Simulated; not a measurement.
# PH3+ (doublet): the correlation ladder at distance P1–H2 = 4.790 Å, cc-pVDZ

Aim: climb from Hartree-Fock through coupled cluster and multireference methods for PH3+ (doublet) at one geometry and basis, and see what each rung misses.

Method: cc-pVDZ, core rule «outside noble gas», up to 5 orbitals frozen; program: unnamed code, Gaussian basis.

Plan: UHF; CCSD(T) on ROHF; CCSD(T) on UHF; BCCD(T) on ROHF; CISD as a restricted active space (open shells left free, so some higher excitations enter); CCSDT(Q) on ROHF; CCSDT(Q) on UHF; CCSDTQ on ROHF; CCSDTQ on UHF; CASSCF and MRCISD+Q, 3 electrons in 3 orbitals; CASSCF and NEVPT2, 3 electrons in 3 orbitals; CASSCF and MRCISD+Q, 7 electrons in 7 orbitals; CASSCF and NEVPT2, 7 electrons in 7 orbitals; Full CI.

## Step 1: The system

The geometry derives from a PBE0/def2-TZVP stationary point (not a proven minimum). One bond is set to the value named and the two fragments are kept rigid.

4 atoms, charge 1, spin multiplicity 2.

Atoms are counted from 1 here; the program's logs count them from 0.

Bond lengths: P1–H3 1.405 Å, P1–H4 1.405 Å. Angles: H3–P1–H4 113.3°.

As a file:

```xyz
4
H3P
P    -0.09667   -0.00108   -0.05964
H     4.52052    0.04854    1.21443
H    -0.78715    1.16575    0.30748
H    -0.76283   -1.18096    0.31073
```

In the tables R marks a restricted open-shell determinant and U an unrestricted one; 'pair' is the active space of 3 electrons in 3 orbitals; 'valence' is the active space of 7 electrons in 7 orbitals; energies count from the table's Hartree-Fock row.

## Step 2: UHF

in.yaml

```yaml
crystal:
  periodic: [false, false, false]
  atoms:
    - {symbol: P, position_ang: [-0.096666, -0.001084, -0.059637]}
    - {symbol: H, position_ang: [4.520518, 0.048535, 1.214431]}
    - {symbol: H, position_ang: [-0.787154, 1.165745, 0.307482]}
    - {symbol: H, position_ang: [-0.762830, -1.180957, 0.310727]}
basis:
  gaussian: {orbitals: cc-pVDZ}
total_charge: 1
magnetization: {spin_polarized: true, initial_magnetization: 1}
hamiltonian: {xc: hf}
output: {orbitals: {seedname: orbitals}}
```

Run with:

```
$ dft run in.yaml --threads 1 --pin off --events-out ev --progress --plain --max-ram 2816MiB --backend cpu
```

Log:

```text
Functional definition: HF
  name "HF"
  cite "Fock, Z. Phys. 61, 126 (1930) doi:10.1007/BF01340294"
  parent pbe
  exchange = exact_x
  correlation = 0
325 factors; integrals over basis functions are off by at most 7.6e-4 eV
mean field evaluation 1: about -9301.7905 eV, gradient 1.0e1 eV
mean field evaluation 2: about -9301.8168 eV, gradient 1.0e1 eV
mean field evaluation 4: about -9302.4878 eV, gradient 4.7e0 eV
mean field evaluation 8: about -9303.2011 eV, gradient 4.1e0 eV
mean field evaluation 16: about -9307.0231 eV, gradient 7.8e-2 eV
mean field evaluation 32: about -9306.0466 eV, gradient 6.7e0 eV
mean field evaluation 64: about -9307.1286 eV, gradient 4.4e-4 eV
mean field evaluation 96: about -9306.2254 eV, gradient 3.4e-1 eV
mean field -9307.12924722 eV, -342.0306912366 hartree, gradient 4.1e-5 eV, S^2 1.388985; 4 other end points of the search recorded, 0 dependent functions left out
reference -9307.12924722 eV, -342.0306912366 hartree; 9, 8 occupied and 24, 25 virtual orbitals, 325 factors
Total energy: -9307.12924722 eV, -342.0306912366 hartree
```

Wall time 0.3 s (1 thread of AMD EPYC 7R13, shared host).

From the report: ⟨S²⟩ of the determinant 1.389 (pure doublet: 0.75). The determinant of HF (⟨S²⟩ 1.39) is far from a pure spin state, so its energy mixes those of several spin states; that is harmless only where they are near-degenerate.

## Step 3: CCSD(T) on ROHF

Edit in.yaml of step 2 so:

```diff
@@ -10,4 +10,3 @@
 total_charge: 1
-magnetization: {spin_polarized: true, initial_magnetization: 1}
-hamiltonian: {xc: hf}
-output: {orbitals: {seedname: orbitals}}
+magnetization: {spin_polarized: false, initial_magnetization: 1}
+correlation: {method: ccsd_t, electrons: outside_noble_gas}
```

Same command.

Log, cut to the lines that bear on the results:

```text
Functional definition: HF
  name "HF"
  cite "Fock, Z. Phys. 61, 126 (1930) doi:10.1007/BF01340294"
  parent pbe
[...]
325 factors; integrals over basis functions are off by at most 7.6e-4 eV
[...]
mean field -9306.79655549 eV, -342.0184650411 hartree, gradient 1.9e-6 eV, S^2 0.750000; 3 other end points of the search recorded, 0 dependent functions left out
[...]
determinant -9306.79655549 eV, -342.0184650411 hartree, with singles and doubles -9310.20799232 eV, -342.1438330323 hartree
determinant -9306.77120979 eV, -342.0175336036 hartree, with singles and doubles -9310.20825949 eV, -342.1438428505 hartree
determinant -9306.77120979 eV, -342.0175336036 hartree, with singles and doubles -9310.20848618 eV, -342.1438511813 hartree
determinant -9306.79655549 eV, -342.0184650411 hartree, with singles and doubles -9310.20833034 eV, -342.1438454543 hartree
unrestricted determinant -9307.12924722 eV, -342.0306912366 hartree, S^2 1.3890
5 core orbitals not correlated: weight in the atoms' cores, before any rotation towards them, 1.000 or more for the frozen orbitals, at most 0.000 for the correlated occupied ones
reference -9306.79655549 eV, -342.0184650411 hartree; 4, 3 occupied and 24, 25 virtual orbitals, 325 factors
second order -2.60686736 eV of doubles, -0.00000048 eV of singles
cycle   1  -3.41177704 eV  change   -2.2e-6 eV  update   3.3e-6
perturbative correction -0.06779969 eV, -0.0024915927 hartree
Total energy: -9310.27613222 eV, -342.1463371274 hartree
```

Run time: 1.2 s. Hardware: 1 thread of AMD EPYC 7R13, shared host.

From the report: correlation -3.4796 eV; T1 0.011; largest double amplitude 0.12.

## Step 4: CCSD(T) on UHF

Edit in.yaml of step 3 so:

```diff
@@ -10,3 +10,3 @@
 total_charge: 1
-magnetization: {spin_polarized: false, initial_magnetization: 1}
+magnetization: {spin_polarized: true, initial_magnetization: 1}
 correlation: {method: ccsd_t, electrons: outside_noble_gas}
```

Launched as before.

Log, cut to the lines that bear on the results:

```text
Functional definition: HF
  name "HF"
  cite "Fock, Z. Phys. 61, 126 (1930) doi:10.1007/BF01340294"
  parent pbe
[...]
325 factors; integrals over basis functions are off by at most 7.6e-4 eV
[...]
mean field -9307.12924722 eV, -342.0306912366 hartree, gradient 3.6e-6 eV, S^2 1.388984; 12 other end points of the search recorded, 0 dependent functions left out
determinant -9307.12924722 eV, -342.0306912366 hartree, with singles and doubles -9310.12696348 eV, -342.1408552774 hartree
determinant -9307.12862493 eV, -342.0306683680 hartree, with singles and doubles -9310.12648235 eV, -342.1408375958 hartree
determinant -9307.02316518 eV, -342.0267927935 hartree, with singles and doubles -9309.81810960 eV, -342.1295051065 hartree
determinant -9306.22770643 eV, -341.9975602234 hartree, with singles and doubles -9309.34153705 eV, -342.1119913882 hartree
[...]
determinant -9307.12924722 eV, -342.0306912366 hartree, with singles and doubles -9310.18944549 eV, -342.1431514486 hartree
determinant -9307.12862493 eV, -342.0306683680 hartree, with singles and doubles -9310.18923445 eV, -342.1431436930 hartree
determinant -9307.02316518 eV, -342.0267927935 hartree, with singles and doubles -9309.81820276 eV, -342.1295085299 hartree
determinant -9306.79655589 eV, -342.0184650557 hartree, with singles and doubles -9310.20799224 eV, -342.1438330291 hartree
5 core orbitals not correlated: weight in the atoms' cores, before any rotation towards them, 1.000 or more for the frozen orbitals, at most 0.000 for the correlated occupied ones
reference -9307.12924722 eV, -342.0306912366 hartree; 4, 3 occupied and 24, 25 virtual orbitals, 325 factors
second order -2.25817525 eV of doubles, -0.00000000 eV of singles
cycle   1  -3.06019550 eV  change    2.8e-6 eV  update   3.9e-6
perturbative correction -0.06645108 eV, -0.0024420321 hartree
Total energy: -9310.25589380 eV, -342.1455933789 hartree
```

Run time: 2 s. Hardware: 1 thread of AMD EPYC 7R13, shared host.

From the report: ⟨S²⟩ of the determinant 1.389 (pure doublet: 0.75); correlation -3.1266 eV; T1 0.105; largest double amplitude 0.12. The determinant of CCSD(T) (⟨S²⟩ 1.39) is far from a pure spin state, so its energy mixes those of several spin states; high orders of coupled cluster remove much of that, low ones don't.

## Step 5: BCCD(T) on ROHF

Edit in.yaml of step 4 so:

```diff
@@ -10,3 +10,3 @@
 total_charge: 1
-magnetization: {spin_polarized: true, initial_magnetization: 1}
-correlation: {method: ccsd_t, electrons: outside_noble_gas}
+magnetization: {spin_polarized: false, initial_magnetization: 1}
+correlation: {method: bccd_t, electrons: outside_noble_gas}
```

Same command.

Log, cut to the lines that bear on the results:

```text
Functional definition: HF
  name "HF"
  cite "Fock, Z. Phys. 61, 126 (1930) doi:10.1007/BF01340294"
  parent pbe
[...]
325 factors; integrals over basis functions are off by at most 7.6e-4 eV
[...]
mean field -9306.79655549 eV, -342.0184650411 hartree, gradient 1.9e-6 eV, S^2 0.750000; 3 other end points of the search recorded, 0 dependent functions left out
[...]
determinant -9306.79655549 eV, -342.0184650411 hartree, with singles and doubles -9310.20799232 eV, -342.1438330323 hartree
determinant -9306.77120979 eV, -342.0175336036 hartree, with singles and doubles -9310.20825949 eV, -342.1438428505 hartree
determinant -9306.77120979 eV, -342.0175336036 hartree, with singles and doubles -9310.20848618 eV, -342.1438511813 hartree
determinant -9306.79655549 eV, -342.0184650411 hartree, with singles and doubles -9310.20833034 eV, -342.1438454543 hartree
unrestricted determinant -9307.12924722 eV, -342.0306912366 hartree, S^2 1.3890
5 core orbitals not correlated: weight in the atoms' cores, before any rotation towards them, 1.000 or more for the frozen orbitals, at most 0.000 for the correlated occupied ones
reference -9306.79655549 eV, -342.0184650411 hartree; 4, 3 occupied and 24, 25 virtual orbitals, 325 factors
second order -2.60686736 eV of doubles, -0.00000048 eV of singles
cycle   1  -3.41045721 eV  change    1.3e-3 eV  update   1.2e-3
[...]
cycle  10  -3.40985838 eV  change    2.2e-6 eV  update   5.9e-6
perturbative correction -0.06965909 eV, -0.0025599245 hartree
Total energy: -9310.27607297 eV, -342.1463349498 hartree
```

Wall time 1.4 s (1 thread of AMD EPYC 7R13, shared host).

From the report: correlation -3.4795 eV; largest double amplitude 0.12.

## Step 6: CISD as a restricted active space (open shells left free, so some higher excitations enter)

Edit in.yaml of step 5 so:

```diff
@@ -11,2 +11,2 @@
 magnetization: {spin_polarized: false, initial_magnetization: 1}
-correlation: {method: bccd_t, electrons: outside_noble_gas}
+correlation: {active_space: {ras: {orbitals: [3, 1, 24], electrons: 7, max_holes: 2, max_particles: 2}, fixed_orbitals: true}}
```

Launched as before.

Log:

```text
Functional definition: HF
  name "HF"
  cite "Fock, Z. Phys. 61, 126 (1930) doi:10.1007/BF01340294"
  parent pbe
  exchange = exact_x
  correlation = 0
325 factors; integrals over basis functions are off by at most 7.6e-4 eV
mean field evaluation 1: about -9301.8132 eV, gradient 1.3e1 eV
mean field evaluation 2: about -9301.8377 eV, gradient 1.3e1 eV
mean field evaluation 4: about -9306.5184 eV, gradient 7.7e0 eV
mean field evaluation 8: about -9302.8718 eV, gradient 1.1e1 eV
mean field evaluation 16: about -9306.7966 eV, gradient 5.7e-4 eV
mean field -9306.79655549 eV, -342.0184650411 hartree, gradient 1.9e-6 eV, S^2 0.750000; 2 other end points of the search recorded, 0 dependent functions left out
reference -9306.79655549 eV, -342.0184650411 hartree; 9, 8 occupied and 24, 25 virtual orbitals, 325 factors
state -9310.06711538 eV, -342.1386559002 hartree
Total energy: -9310.06711538 eV, -342.1386559002 hartree
```

Run time: 0.39 s. Hardware: 1 thread of AMD EPYC 7R13, shared host.

From the report: 7,101 determinants.

## Step 7: CCSDT(Q) on ROHF

Edit in.yaml of step 6 so:

```diff
@@ -11,2 +11,2 @@
 magnetization: {spin_polarized: false, initial_magnetization: 1}
-correlation: {active_space: {ras: {orbitals: [3, 1, 24], electrons: 7, max_holes: 2, max_particles: 2}, fixed_orbitals: true}}
+correlation: {method: ccsdt_q, electrons: outside_noble_gas}
```

Launched as before.

Log, cut to the lines that bear on the results:

```text
Functional definition: HF
  name "HF"
  cite "Fock, Z. Phys. 61, 126 (1930) doi:10.1007/BF01340294"
  parent pbe
[...]
562 factors; integrals over basis functions are off by at most 2.0e-7 eV
[...]
mean field -9306.79656381 eV, -342.0184653468 hartree, gradient 1.9e-6 eV, S^2 0.750000; 3 other end points of the search recorded, 0 dependent functions left out
[...]
determinant -9306.79656381 eV, -342.0184653468 hartree, with singles and doubles -9310.20801083 eV, -342.1438337124 hartree
determinant -9306.77121760 eV, -342.0175338908 hartree, with singles and doubles -9310.20827847 eV, -342.1438435480 hartree
determinant -9306.77121760 eV, -342.0175338908 hartree, with singles and doubles -9310.20850485 eV, -342.1438518672 hartree
determinant -9306.79656381 eV, -342.0184653468 hartree, with singles and doubles -9310.20834816 eV, -342.1438461089 hartree
unrestricted determinant -9307.12926167 eV, -342.0306917677 hartree, S^2 1.3890
5 core orbitals not correlated: weight in the atoms' cores, before any rotation towards them, 1.000 or more for the frozen orbitals, at most 0.000 for the correlated occupied ones
reference -9306.79656381 eV, -342.0184653468 hartree; 4, 3 occupied and 24, 25 virtual orbitals, 562 factors
second order -2.60689750 eV of doubles, -0.00000048 eV of singles
cycle   1  -3.14909779 eV  change   -5.4e-1 eV  update   6.3e-2
[...]
cycle  24  -3.49731833 eV  change   -1.3e-8 eV  update   2.9e-7
perturbative correction -0.00329394 eV, -0.0001210500 hartree
Total energy: -9310.29717609 eV, -342.1471104751 hartree
```

It took 4.6 s on 1 thread of AMD EPYC 7R13, shared host.

From the report: correlation -3.5006 eV; T1 0.012; largest double amplitude 0.14.

## Step 8: CCSDT(Q) on UHF

Edit in.yaml of step 7 so:

```diff
@@ -10,3 +10,3 @@
 total_charge: 1
-magnetization: {spin_polarized: false, initial_magnetization: 1}
+magnetization: {spin_polarized: true, initial_magnetization: 1}
 correlation: {method: ccsdt_q, electrons: outside_noble_gas}
```

Same command.

Log, cut to the lines that bear on the results:

```text
Functional definition: HF
  name "HF"
  cite "Fock, Z. Phys. 61, 126 (1930) doi:10.1007/BF01340294"
  parent pbe
[...]
562 factors; integrals over basis functions are off by at most 2.0e-7 eV
[...]
mean field -9307.12926167 eV, -342.0306917677 hartree, gradient 3.8e-6 eV, S^2 1.388987; 12 other end points of the search recorded, 0 dependent functions left out
determinant -9307.12926167 eV, -342.0306917677 hartree, with singles and doubles -9310.12698052 eV, -342.1408559034 hartree
determinant -9307.12863852 eV, -342.0306688671 hartree, with singles and doubles -9310.12649848 eV, -342.1408381887 hartree
determinant -9307.02318368 eV, -342.0267934733 hartree, with singles and doubles -9309.81812307 eV, -342.1295056015 hartree
determinant -9306.22772251 eV, -341.9975608145 hartree, with singles and doubles -9309.34155040 eV, -342.1119918790 hartree
[...]
determinant -9307.12863852 eV, -342.0306688671 hartree, with singles and doubles -9310.18925342 eV, -342.1431443901 hartree
determinant -9307.02318368 eV, -342.0267934733 hartree, with singles and doubles -9309.81821603 eV, -342.1295090177 hartree
determinant -9306.79656421 eV, -342.0184653614 hartree, with singles and doubles -9310.20801099 eV, -342.1438337184 hartree
5 core orbitals not correlated: weight in the atoms' cores, before any rotation towards them, 1.000 or more for the frozen orbitals, at most 0.000 for the correlated occupied ones
reference -9307.12926167 eV, -342.0306917677 hartree; 4, 3 occupied and 24, 25 virtual orbitals, 562 factors
second order -2.25819350 eV of doubles, -0.00000000 eV of singles
cycle   1  -2.73793197 eV  change   -4.8e-1 eV  update   5.7e-2
[...]
cycle  22  -3.16254258 eV  change    6.5e-7 eV  update   8.7e-7
perturbative correction -0.00422017 eV, -0.0001550882 hartree
Total energy: -9310.29602442 eV, -342.1470681521 hartree
```

It took 6 s on 1 thread of AMD EPYC 7R13, shared host.

From the report: ⟨S²⟩ of the determinant 1.389 (pure doublet: 0.75); correlation -3.1668 eV; T1 0.145; largest double amplitude 0.19. The determinant of CCSDT(Q) (⟨S²⟩ 1.39) is far from a pure spin state, so its energy mixes those of several spin states; high orders of coupled cluster remove much of that, low ones don't.

## Step 9: CCSDTQ on ROHF

Edit in.yaml of step 8 so:

```diff
@@ -10,3 +10,3 @@
 total_charge: 1
-magnetization: {spin_polarized: true, initial_magnetization: 1}
-correlation: {method: ccsdt_q, electrons: outside_noble_gas}
+magnetization: {spin_polarized: false, initial_magnetization: 1}
+correlation: {method: ccsdtq, electrons: outside_noble_gas}
```

Run with:

```
$ dft run in.yaml --threads 2 --pin off --events-out ev --progress --plain --max-ram 16896MiB --backend cuda --devices 0, --max-vram 18GiB
```

Log, cut to the lines that bear on the results:

```text
Functional definition: HF
  name "HF"
  cite "Fock, Z. Phys. 61, 126 (1930) doi:10.1007/BF01340294"
  parent pbe
[...]
562 factors; integrals over basis functions are off by at most 2.0e-7 eV
[...]
mean field -9306.79656381 eV, -342.0184653468 hartree, gradient 1.9e-6 eV, S^2 0.750000; 3 other end points of the search recorded, 0 dependent functions left out
[...]
determinant -9306.79656381 eV, -342.0184653468 hartree, with singles and doubles -9310.20801039 eV, -342.1438336961 hartree
determinant -9306.77121760 eV, -342.0175338908 hartree, with singles and doubles -9310.20827776 eV, -342.1438435217 hartree
determinant -9306.77121760 eV, -342.0175338908 hartree, with singles and doubles -9310.20850427 eV, -342.1438518461 hartree
determinant -9306.79656381 eV, -342.0184653468 hartree, with singles and doubles -9310.20834805 eV, -342.1438461048 hartree
unrestricted determinant -9307.12926167 eV, -342.0306917677 hartree, S^2 1.3890
5 core orbitals not correlated: weight in the atoms' cores, before any rotation towards them, 1.000 or more for the frozen orbitals, at most 0.000 for the correlated occupied ones
reference -9306.79656381 eV, -342.0184653468 hartree; 4, 3 occupied and 24, 25 virtual orbitals, 562 factors
second order -2.60689750 eV of doubles, -0.00000048 eV of singles
cycle   1  -3.14909908 eV  change   -5.4e-1 eV  update   6.3e-2
[...]
cycle  24  -3.50142386 eV  change   -4.2e-7 eV  update   7.3e-7
Total energy: -9310.29798767 eV, -342.1471403004 hartree
```

It took 18 s on 1 × H100 (card shared with other runs) with 2 threads of AMD EPYC 7R13, shared host; peak host memory 0.86 GiB.

From the report: correlation -3.5014 eV; T1 0.012; largest double amplitude 0.14.

## Step 10: CCSDTQ on UHF

Edit in.yaml of step 9 so:

```diff
@@ -10,3 +10,3 @@
 total_charge: 1
-magnetization: {spin_polarized: false, initial_magnetization: 1}
+magnetization: {spin_polarized: true, initial_magnetization: 1}
 correlation: {method: ccsdtq, electrons: outside_noble_gas}
```

The command is unchanged.

Log, cut to the lines that bear on the results:

```text
Functional definition: HF
  name "HF"
  cite "Fock, Z. Phys. 61, 126 (1930) doi:10.1007/BF01340294"
  parent pbe
[...]
562 factors; integrals over basis functions are off by at most 2.0e-7 eV
[...]
mean field -9307.12926167 eV, -342.0306917677 hartree, gradient 3.8e-6 eV, S^2 1.388987; 12 other end points of the search recorded, 0 dependent functions left out
determinant -9307.12926167 eV, -342.0306917677 hartree, with singles and doubles -9310.12697885 eV, -342.1408558420 hartree
determinant -9307.12863852 eV, -342.0306688671 hartree, with singles and doubles -9310.12649739 eV, -342.1408381487 hartree
determinant -9307.02318368 eV, -342.0267934733 hartree, with singles and doubles -9309.81812225 eV, -342.1295055715 hartree
determinant -9306.22772251 eV, -341.9975608145 hartree, with singles and doubles -9309.34154792 eV, -342.1119917876 hartree
[...]
determinant -9307.12926167 eV, -342.0306917677 hartree, with singles and doubles -9310.18946069 eV, -342.1431520072 hartree
determinant -9307.12863852 eV, -342.0306688671 hartree, with singles and doubles -9310.18924919 eV, -342.1431442347 hartree
determinant -9307.02318368 eV, -342.0267934733 hartree, with singles and doubles -9309.81821498 eV, -342.1295089789 hartree
determinant -9306.79656421 eV, -342.0184653614 hartree, with singles and doubles -9310.20800998 eV, -342.1438336810 hartree
5 core orbitals not correlated: weight in the atoms' cores, before any rotation towards them, 1.000 or more for the frozen orbitals, at most 0.000 for the correlated occupied ones
reference -9307.12926167 eV, -342.0306917677 hartree; 4, 3 occupied and 24, 25 virtual orbitals, 562 factors
second order -2.25819350 eV of doubles, -0.00000000 eV of singles
cycle   1  -2.73793287 eV  change   -4.8e-1 eV  update   5.7e-2
[...]
cycle  33  -3.16771371 eV  change   -1.7e-9 eV  update   8.3e-7
Total energy: -9310.29697538 eV, -342.1471030992 hartree
```

It took 27 s on 1 × H100 (card shared with other runs) with 2 threads of AMD EPYC 7R13, shared host; peak host memory 0.88 GiB.

From the report: ⟨S²⟩ of the determinant 1.389 (pure doublet: 0.75); correlation -3.1677 eV; T1 0.149; largest double amplitude 0.20. The determinant of CCSDTQ (⟨S²⟩ 1.39) is far from a pure spin state, so its energy mixes those of several spin states; high orders of coupled cluster remove much of that, low ones don't.

[end of part 1 of 2]
